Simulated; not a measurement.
Mg₂Sn:
```xyz
3
Lattice="0.0000 3.3729 3.3729 3.3729 0.0000 3.3729 3.3729 3.3729 0.0000" Properties=species:S:1:pos:R:3 pbc="T T T"
Sn     0.0000     0.0000     0.0000
Mg     1.6865     1.6865     1.6865
Mg     5.0594     5.0594     5.0594
```

Relaxed with PBEsol. Special points in fractions of this cell's reciprocal vectors: Γ (0.000, 0.000, 0.000); X (0.500, 0.000, 0.500); U (0.625, 0.250, 0.625); K (0.375, 0.375, 0.750); L (0.500, 0.500, 0.500); W (0.500, 0.250, 0.750).

List the band energies nearest the Fermi level at these points for PBEsol (plane waves, PAW).

In eV from the Fermi level; about four levels below and three above (degenerate sets whole), none deeper than 8.9 eV; points with the same levels are listed once.

```csv
k,below,above
Γ,–,0.03 0.03 0.03
X,-4.58 -2.08 -2.08 -0.09,0.13 7.26 7.26
U,-7.37 -4.16 -3.53 -1.76,0.39 2.63 5.36
L,-7.85 -4.81 -0.80 -0.80,0.72 2.25 2.25
W,-7.31 -3.76 -3.76 -2.70,2.64 3.03 3.03
```

Space group Fm-3m (fluorite or antifluorite type). The cell was relaxed with PBEsol under the symmetry of its start. The measured gap is 0.36 eV (indirect, Γ–X; temperature not stated; as given in Byungki Ryu, Sungjin Park, Eun-Ae Choi et al., Journal of the Korean Physical Society (2019), arXiv:1905.06140), which this level misses. Scalar-relativistic: spin–orbit coupling is off unless named, which matters more the heavier the elements.

Potentials: the later of the program's two PAW sets.
